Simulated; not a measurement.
# BF (singlet): correlated methods under varied settings at distance B1–F2 = 1.532 Å

What do other methods and options give for BF (singlet) at this geometry, and how long do they take?

The runs use an electronic-structure code, Gaussian basis; the settings change from run to run.

32 further runs of the same task are left out: 12 for a known fault of the program, 18 that didn't finish, 2 set aside as unsound or not needed. Runs told in other sessions of the task aren't counted.

### Step 1. The geometry

The geometry derives from a PBE0/def2-TZVP stationary point (not a proven minimum). One bond is set to the value named and the two fragments are kept rigid.

2 atoms, charge 0, spin multiplicity 1.

Atoms are counted from 1 here; the program's logs count them from 0.

Bond lengths: B1–F2 1.532 Å.

As a file:

```mol
BF
  3D, bonds by distance, orders not assigned

  2  1  0  0  0  0  0  0  0  0999 V2000
    0.0000    0.0000    0.0000 B   0  0
    0.0000    0.0000    1.5320 F   0  0
  1  2  8  0
M  END
```

### Step 2. CISDT/6-31G

in.yaml reads:

```yaml
crystal:
  periodic: [false, false, false]
  atoms:
    - {symbol: B, position_ang: [0.000000, 0.000000, 0.000000]}
    - {symbol: F, position_ang: [0.000000, 0.000000, 1.532000]}
basis:
  gaussian: {orbitals: 6-31G}
correlation: {active_space: {ras: {orbitals: [5, 0, 11], electrons: 10, max_holes: 3, max_particles: 3}, fixed_orbitals: true}}
```

Launch:

```
$ dft run in.yaml --threads 1 --pin off --events-out ev --progress --plain --max-ram 2393MiB
```

The log of the run:

```text
Functional definition: HF
  name "HF"
  cite "Fock, Z. Phys. 61, 126 (1930) doi:10.1007/BF01340294"
  parent pbe
  exchange = exact_x
  correlation = 0
201 factors; integrals over basis functions are off by at most 1.9e-4 eV
mean field evaluation 1: about -3373.5794 eV, gradient 2.6e1 eV
mean field evaluation 2: about -3373.5816 eV, gradient 2.7e1 eV
mean field evaluation 4: about -3375.1680 eV, gradient 1.6e0 eV
mean field evaluation 8: about -3375.1848 eV, gradient 1.2e-1 eV
mean field -3375.18492293 eV, -124.0357581351 hartree, gradient 1.5e-6 eV, S^2 0.000000; 0 other end points of the search recorded, 0 dependent functions left out
reference -3375.18492293 eV, -124.0357581351 hartree; 7, 7 occupied and 11, 11 virtual orbitals, 201 factors
state -3380.06654454 eV, -124.2151544203 hartree
Total energy: -3380.06654454 eV, -124.2151544203 hartree
```

Wall time 0.88 s (1 thread of Arm Neoverse V1, shared host).

From the report: 17,366 determinants.

### Step 3. BCCD/aug-cc-pVDZ

in.yaml reads:

```yaml
crystal:
  periodic: [false, false, false]
  atoms:
    - {symbol: B, position_ang: [0.000000, 0.000000, 0.000000]}
    - {symbol: F, position_ang: [0.000000, 0.000000, 1.532000]}
basis:
  gaussian: {orbitals: aug-cc-pVDZ}
magnetization: {spin_polarized: true, initial_magnetization: 0}
hamiltonian: {xc: {name: PBE}}
correlation: {method: bccd, electrons: outside_noble_gas, diis_vectors: 2}
```

The command is unchanged.

The log of the run, shortened:

```text
Functional definition: PBE
  name "PBE"
  cite "Perdew, Burke & Ernzerhof, Phys. Rev. Lett. 77, 3865 (1996) doi:10.1103/PhysRevLett.77.3865"
  parent pbe
[...]
439 factors; integrals over basis functions are off by at most 1.2e-3 eV
[...]
mean field -3388.05876890 eV, -124.5088632482 hartree, gradient 3.3e-7 eV, S^2 0.000000; 2 other end points of the search recorded, 0 dependent functions left out
2 core orbitals not correlated: weight in the atoms' cores, before any rotation towards them, 1.000 or more for the frozen orbitals, at most 0.000 for the correlated occupied ones
reference -3375.77438858 eV, -124.0574205984 hartree; 5, 5 occupied and 39, 39 virtual orbitals, 439 factors
second order -8.18515969 eV of doubles, -0.49915547 eV of singles
cycle   1  -7.81174607 eV  change    8.3e-1 eV  update   1.5e-1
[...]
cycle  12  -8.48331344 eV  change   -7.8e-6 eV  update   9.9e-6
Total energy: -3384.25770202 eV, -124.3691766171 hartree
```

It took 2.3 s on 1 thread of Arm Neoverse V1, shared host.

From the report: ⟨S²⟩ of the determinant 0.000 (pure singlet: 0.00); correlation -8.4833 eV; largest double amplitude 0.08.

### Step 4. CCSD(T) on RHF/6-31G

in.yaml reads:

```yaml
crystal:
  periodic: [false, false, false]
  atoms:
    - {symbol: B, position_ang: [0.000000, 0.000000, 0.000000]}
    - {symbol: F, position_ang: [0.000000, 0.000000, 1.532000]}
basis:
  gaussian: {orbitals: 6-31G, point_charges: [{charge: 0.50, position_ang: [4.247, -0.684, -0.838]}]}
magnetization: {spin_polarized: false}
correlation: {method: ccsd_t, electrons: all}
scf: {lower_state_search: full}
output: {forces: true}
```

Same command.

The log of the run, shortened:

```text
Functional definition: HF
  name "HF"
  cite "Fock, Z. Phys. 61, 126 (1930) doi:10.1007/BF01340294"
  parent pbe
[...]
201 factors; integrals over basis functions are off by at most 1.9e-4 eV
[...]
mean field -3375.13843194 eV, -124.0340496226 hartree, gradient 2.2e-6 eV, S^2 0.000000; 0 other end points of the search recorded, 0 dependent functions left out; unrestricted orbitals would lower it
reference -3375.13843194 eV, -124.0340496226 hartree; 7, 7 occupied and 11, 11 virtual orbitals, 201 factors
second order -4.82187614 eV of doubles, -0.00000000 eV of singles
cycle   1  -4.74763641 eV  change    7.4e-2 eV  update   1.1e-1
[...]
cycle  10  -5.17381346 eV  change    5.8e-6 eV  update   5.2e-6
perturbative correction -0.13870125 eV, -0.0050971768 hartree
[...]
Total energy: -3380.45094664 eV, -124.2292809371 hartree
Atom 0 at     0.000000     0.000000     0.000000 Å, force    -0.015794     0.002544     4.181812 eV/Å
Atom 1 at     0.000000     0.000000     1.532000 Å, force     0.000328    -0.000053    -4.178880 eV/Å
Dipole moment:    -0.049577     0.007985    -0.179960 e Å
```

Wall time 0.3 s (1 thread of Arm Neoverse V1, shared host).

From the report: correlation -5.3125 eV; T1 0.021; largest double amplitude 0.13.

### Step 5. BCCD/6-31++G**

in.yaml reads:

```yaml
crystal:
  periodic: [false, false, false]
  atoms:
    - {symbol: B, position_ang: [0.000000, 0.000000, 0.000000]}
    - {symbol: F, position_ang: [0.000000, 0.000000, 1.532000]}
basis:
  gaussian: {orbitals: "6-31++G**"}
magnetization: {spin_polarized: true, initial_magnetization: 0}
hamiltonian: {xc: {name: PBE}}
correlation: {method: bccd, electrons: all}
output: {forces: true}
```

Same command.

The log of the run, shortened:

```text
Functional definition: PBE
  name "PBE"
  cite "Perdew, Burke & Ernzerhof, Phys. Rev. Lett. 77, 3865 (1996) doi:10.1103/PhysRevLett.77.3865"
  parent pbe
[...]
317 factors; integrals over basis functions are off by at most 6.4e-4 eV
[...]
mean field -3387.82428713 eV, -124.5002462022 hartree, gradient 4.7e-6 eV, S^2 0.000000; 2 other end points of the search recorded, 0 dependent functions left out
reference -3375.47169614 eV, -124.0462968561 hartree; 7, 7 occupied and 31, 31 virtual orbitals, 317 factors
second order -7.61038543 eV of doubles, -0.56566530 eV of singles
cycle   1  -7.20000771 eV  change    9.3e-1 eV  update   1.5e-1
[...]
cycle  13  -7.89310646 eV  change    4.1e-7 eV  update   2.9e-7
[...]
Total energy: -3383.36480260 eV, -124.3363631683 hartree
Atom 0 at     0.000000     0.000000     0.000000 Å, force    -0.000000     0.000000     5.418019 eV/Å
Atom 1 at     0.000000     0.000000     1.532000 Å, force    -0.000000    -0.000000    -5.418019 eV/Å
Dipole moment:     0.000000    -0.000000    -0.204600 e Å
```

It took 4.8 s on 1 thread of Arm Neoverse V1, shared host.

From the report: ⟨S²⟩ of the determinant 0.000 (pure singlet: 0.00); correlation -7.8931 eV; largest double amplitude 0.07.

### Step 6. MRCISD+Q(10,6)/STO-3G

in.yaml reads:

```yaml
crystal:
  periodic: [false, false, false]
  atoms:
    - {symbol: B, position_ang: [0.000000, 0.000000, 0.000000]}
    - {symbol: F, position_ang: [0.000000, 0.000000, 1.532000]}
basis:
  gaussian: {orbitals: STO-3G}
correlation: {method: fic_mrcisd_q, electrons: outside_noble_gas, active_space: {window: {electrons: 10, orbitals: 6}}}
```

Same command.

The log of the run, shortened:

```text
Functional definition: HF
  name "HF"
  cite "Fock, Z. Phys. 61, 126 (1930) doi:10.1007/BF01340294"
  parent pbe
[...]
133 factors; integrals over basis functions are off by at most 1.8e-5 eV
[...]
mean field -3327.78266848 eV, -122.2937574147 hartree, gradient 1.2e-6 eV, S^2 0.000000; 0 other end points of the search recorded, 0 dependent functions left out; unrestricted orbitals would lower it
reference -3327.78266848 eV, -122.2937574147 hartree; 7, 7 occupied and 3, 3 virtual orbitals, 133 factors
state -3328.42987626 eV, -122.3175418617 hartree
contracted CI cycle   1: correlation 0.00000000 eV, 0.0000000000 hartree, residual 6.97e0 eV
contracted CI cycle   2: correlation -1.48884042 eV, -0.0547138764 hartree, residual 2.90e0 eV
contracted CI cycle   3: correlation -1.77416382 eV, -0.0651993178 hartree, residual 9.87e-1 eV
[...]
contracted CI cycle   3: correlation -1.79876621 eV, -0.0661034391 hartree, residual 1.04e0 eV
contracted CI cycle   4: correlation -1.83027715 eV, -0.0672614447 hartree, residual 4.06e-1 eV
contracted CI cycle   5: correlation -1.83560120 eV, -0.0674570997 hartree, residual 1.28e-1 eV
contracted CI cycle   6: correlation -1.83610430 eV, -0.0674755885 hartree, residual 3.87e-2 eV
contracted CI cycle   7: correlation -1.83615593 eV, -0.0674774858 hartree, residual 1.08e-2 eV
contracted CI cycle   8: correlation -1.83615881 eV, -0.0674775915 hartree, residual 2.47e-3 eV
contracted CI cycle   9: correlation -1.83615900 eV, -0.0674775985 hartree, residual 9.23e-4 eV
contracted CI cycle  10: correlation -1.83615902 eV, -0.0674775995 hartree, residual 3.80e-4 eV
state -3328.34605252 eV, -122.3144613960 hartree; corrected -3330.31162820 eV, -122.3866949701 hartree
state -3328.42987626 eV, -122.3175418617 hartree; corrected -3330.42603637 eV, -122.3908993927 hartree
Total energy: -3330.42603637 eV, -122.3908993927 hartree
```

It took 0.76 s on 1 thread of Arm Neoverse V1, shared host.

From the report: 18 determinants; active occupations 2.00, 2.00, 2.00, 2.00, 1.97, 0.03.

### Step 7. CCSD(T)/6-31G

in.yaml reads:

```yaml
crystal:
  periodic: [false, false, false]
  atoms:
    - {symbol: B, position_ang: [0.000000, 0.000000, 0.000000]}
    - {symbol: F, position_ang: [0.000000, 0.000000, 1.532000]}
basis:
  gaussian: {orbitals: 6-31G}
magnetization: {spin_polarized: false}
hamiltonian: {xc: {name: PBE0}}
correlation: {method: ccsd_t, electrons: outside_noble_gas, diis_vectors: 1}
accuracy: high
scf: {lower_state_search: off}
```

Launched as before.

The log of the run, shortened:

```text
Functional definition: PBE0
  name "PBE0"
  cite "Adamo & Barone, J. Chem. Phys. 110, 6158 (1999) doi:10.1063/1.478522"
  cite "Perdew, Burke & Ernzerhof, Phys. Rev. Lett. 77, 3865 (1996) doi:10.1103/PhysRevLett.77.3865"
  parent pbe
[...]
349 factors; integrals over basis functions are off by at most 3.3e-9 eV
[...]
mean field -3386.84985061 eV, -124.4644363205 hartree, gradient 3.1e-8 eV, S^2 0.000000; 0 other end points of the search recorded, 0 dependent functions left out
2 core orbitals not correlated: weight in the atoms' cores, before any rotation towards them, 1.000 or more for the frozen orbitals, at most 0.000 for the correlated occupied ones
reference -3374.83414147 eV, -124.0228671543 hartree; 5, 5 occupied and 11, 11 virtual orbitals, 349 factors
second order -5.26269642 eV of doubles, -0.28022770 eV of singles
cycle   1  -4.83779276 eV  change    6.8e-1 eV  update   1.4e-1
[...]
cycle  29  -5.39170225 eV  change   5.3e-10 eV  update  8.2e-10
perturbative correction -0.20879981 eV, -0.0076732515 hartree
Total energy: -3380.43464353 eV, -124.2286818088 hartree
Checks for a lower state left out: stability, starts, cluster_reference, orbital_swaps, neighbouring_geometries, increment
```

It took 0.54 s on 1 thread of Arm Neoverse V1, shared host.

From the report: correlation -5.6005 eV; T1 0.010; largest double amplitude 0.13. The orbitals are Kohn-Sham ones, so correlation energy and T1 don't compare with those on Hartree-Fock orbitals.

### Step 8. CASCI(2,9)/6-31G

in.yaml reads:

```yaml
crystal:
  periodic: [false, false, false]
  atoms:
    - {symbol: B, position_ang: [0.000000, 0.000000, 0.000000]}
    - {symbol: F, position_ang: [0.000000, 0.000000, 1.532000]}
basis:
  gaussian: {orbitals: 6-31G, fitting: {mean_field: def2-universal-jkfit}}
correlation: {active_space: {window: {electrons: 2, orbitals: 9}, fixed_orbitals: true}}
output: {forces: true}
```

The command is unchanged.

The log of the run, shortened:

```text
Functional definition: HF
  name "HF"
  cite "Fock, Z. Phys. 61, 126 (1930) doi:10.1007/BF01340294"
  parent pbe
[...]
152 factors; integrals over basis functions are off by at most 3.2e-3 eV
[...]
mean field -3375.18444688 eV, -124.0357406406 hartree, gradient 2.8e-6 eV, S^2 0.000000; 0 other end points of the search recorded, 0 dependent functions left out
reference -3375.18444688 eV, -124.0357406406 hartree; 7, 7 occupied and 11, 11 virtual orbitals, 152 factors
state -3376.05290226 eV, -124.0676557871 hartree
[...]
WARN: the results are in doubt because the space or a class takes a part of the degenerate orbitals at 42.0712 eV
Total energy: -3376.05290226 eV, -124.0676557871 hartree
Atom 0 at     0.000000     0.000000     0.000000 Å, force     0.000000     0.000000     5.238924 eV/Å
Atom 1 at     0.000000     0.000000     1.532000 Å, force    -0.000000    -0.000000    -5.238924 eV/Å
Dipole moment:    -0.000000     0.000000    -0.357006 e Å
In doubt: the space or a class takes a part of the degenerate orbitals at 42.0712 eV
```

Run time: 0.09 s. Hardware: 1 thread of Arm Neoverse V1, shared host.

From the report: 29 determinants; active occupations 1.90, 0.04, 0.04, 0.01, 0.00, 0.00, 0.00, 0.00, 0.00. The program marks this result as in doubt; its last lines say why.

### Step 9. MP2 on UHF/6-31G*

in.yaml reads:

```yaml
crystal:
  periodic: [false, false, false]
  atoms:
    - {symbol: B, position_ang: [0.000000, 0.000000, 0.000000]}
    - {symbol: F, position_ang: [0.000000, 0.000000, 1.532000]}
basis:
  gaussian: {orbitals: "6-31G*"}
magnetization: {spin_polarized: true, initial_magnetization: 0}
correlation: {method: mp2, electrons: valence}
accuracy: high
```

Launched as before.

The log of the run:

```text
Functional definition: HF
  name "HF"
  cite "Fock, Z. Phys. 61, 126 (1930) doi:10.1007/BF01340294"
  parent pbe
  exchange = exact_x
  correlation = 0
512 factors; integrals over basis functions are off by at most 3.0e-9 eV
mean field evaluation 1: about -3374.1396 eV, gradient 1.9e1 eV
mean field evaluation 2: about -3374.1404 eV, gradient 1.9e1 eV
mean field evaluation 4: about -3375.8172 eV, gradient 1.3e0 eV
mean field evaluation 8: about -3375.8404 eV, gradient 2.4e-4 eV
mean field evaluation 16: about -3375.8259 eV, gradient 5.3e-1 eV
mean field evaluation 32: about -3375.8413 eV, gradient 5.7e-7 eV
mean field -3375.84126122 eV, -124.0598781225 hartree, gradient 1.2e-8 eV, S^2 0.035318; 5 other end points of the search recorded, 0 dependent functions left out
2 core orbitals not correlated: weight in the atoms' cores, before any rotation towards them, 1.000 or more for the frozen orbitals, at most 0.000 for the correlated occupied ones
reference -3375.84126122 eV, -124.0598781225 hartree; 5, 5 occupied and 23, 23 virtual orbitals, 512 factors
second order -6.49520896 eV of doubles, -0.00000000 eV of singles
Total energy: -3382.33647018 eV, -124.2985726491 hartree
```

Run time: 0.36 s. Hardware: 1 thread of Arm Neoverse V1, shared host.

From the report: ⟨S²⟩ of the determinant 0.035 (pure singlet: 0.00).

### Step 10. MRCISD+Q(relaxed)(4,2)/STO-3G

in.yaml reads:

```yaml
crystal:
  periodic: [false, false, false]
  atoms:
    - {symbol: B, position_ang: [0.000000, 0.000000, 0.000000]}
    - {symbol: F, position_ang: [0.000000, 0.000000, 1.532000]}
basis:
  gaussian: {orbitals: STO-3G}
correlation: {method: fic_mrcisd_q_relaxed, electrons: valence, active_space: {window: {electrons: 4, orbitals: 2}}}
```

The command is unchanged.

The log of the run, shortened:

```text
Functional definition: HF
  name "HF"
  cite "Fock, Z. Phys. 61, 126 (1930) doi:10.1007/BF01340294"
  parent pbe
[...]
133 factors; integrals over basis functions are off by at most 1.8e-5 eV
[...]
mean field -3327.78266848 eV, -122.2937574147 hartree, gradient 1.2e-6 eV, S^2 0.000000; 0 other end points of the search recorded, 0 dependent functions left out; unrestricted orbitals would lower it
reference -3327.78266848 eV, -122.2937574147 hartree; 7, 7 occupied and 3, 3 virtual orbitals, 133 factors
state -3327.78266848 eV, -122.2937574147 hartree
contracted CI cycle   1: correlation 0.00000000 eV, 0.0000000000 hartree, residual 9.21e0 eV
contracted CI cycle   2: correlation -1.81826907 eV, -0.0668201559 hartree, residual 3.76e0 eV
contracted CI cycle   3: correlation -2.28571080 eV, -0.0839983226 hartree, residual 1.42e0 eV
contracted CI cycle   4: correlation -2.36007396 eV, -0.0867311182 hartree, residual 5.79e-1 eV
contracted CI cycle   5: correlation -2.36935159 eV, -0.0870720649 hartree, residual 2.22e-1 eV
contracted CI cycle   6: correlation -2.37097256 eV, -0.0871316346 hartree, residual 8.78e-2 eV
contracted CI cycle   7: correlation -2.37116751 eV, -0.0871387987 hartree, residual 2.82e-2 eV
contracted CI cycle   8: correlation -2.37119037 eV, -0.0871396389 hartree, residual 7.16e-3 eV
contracted CI cycle   9: correlation -2.37119194 eV, -0.0871396966 hartree, residual 3.04e-3 eV
contracted CI cycle  10: correlation -2.37119220 eV, -0.0871397060 hartree, residual 1.05e-3 eV
contracted CI cycle  11: correlation -2.37119223 eV, -0.0871397072 hartree, residual 4.72e-4 eV
contracted CI cycle  12: correlation -2.37119224 eV, -0.0871397074 hartree, residual 1.98e-4 eV
state -3327.78266848 eV, -122.2937574147 hartree; corrected -3330.39591551 eV, -122.3897924717 hartree
WARN: 2 active orbitals are nearly empty or full. The corrections depend on them more than the energy does, and are more stable in an active space without them
Total energy: -3330.39591551 eV, -122.3897924717 hartree
```

Run time: 0.24 s. Hardware: 1 thread of Arm Neoverse V1, shared host.

From the report: 1 determinant; active occupations 2.00, 2.00. The report marks this result as in doubt.

### Step 11. The runs in one table

Where basis and cores are those of an earlier FCI/6-31G run (-3380.4589 eV), and the records show the same count of frozen orbitals and kind of state, the miss against it is given; a blank cell means that this couldn't be shown. † marks a result that the program doubts.

| level | correlated | functions | energy (eV) | from FCI (meV) | time |
| --- | --- | --- | --- | --- | --- |
| CISDT/6-31G | outside noble gas | 18 | -3380.0665 | 392.4 | 0.88 s |
| BCCD/aug-cc-pVDZ (on PBE orbitals) | outside noble gas | 46 | -3384.2577 |  | 2.3 s |
| CCSD(T) on RHF/6-31G (beside a point charge) | all | 18 | -3380.4509 |  | 0.3 s |
| BCCD/6-31++G** (on PBE orbitals) | all | 38 | -3383.3648 |  | 4.8 s |
| MRCISD+Q(10,6)/STO-3G | outside noble gas | 10 | -3330.4260 |  | 0.76 s |
| CCSD(T)/6-31G (on PBE0 orbitals) | outside noble gas | 18 | -3380.4346 | 24.3 | 0.54 s |
| CASCI(2,9)/6-31G † |  | 18 | -3376.0529 | 4406.0 | 0.09 s |
| MP2 on UHF/6-31G* | valence | 30 | -3382.3365 |  | 0.36 s |
| MRCISD+Q(relaxed)(4,2)/STO-3G † | valence | 10 | -3330.3959 |  | 0.24 s |

### Step 12. Outcome

| quantity | value |
| --- | --- |
| runs | 9 |
| quickest | CASCI(2,9)/6-31G †, 0.09 s |
| slowest | BCCD/6-31++G** (on PBE orbitals), 4.8 s |

What this shows: Total energies in different bases, with other cores or another treatment of relativity can't be set against each other. BCCD/6-31++G** (on PBE orbitals) took 53 times as long as CASCI(2,9)/6-31G †; the jobs differ in more than the method. Among the correlated runs with a miss given, it spans +24 to +392 meV. Hartree-Fock, CASSCF and CASCI lack dynamic correlation by design. Cores frozen from Kohn-Sham orbitals shift the total energy.
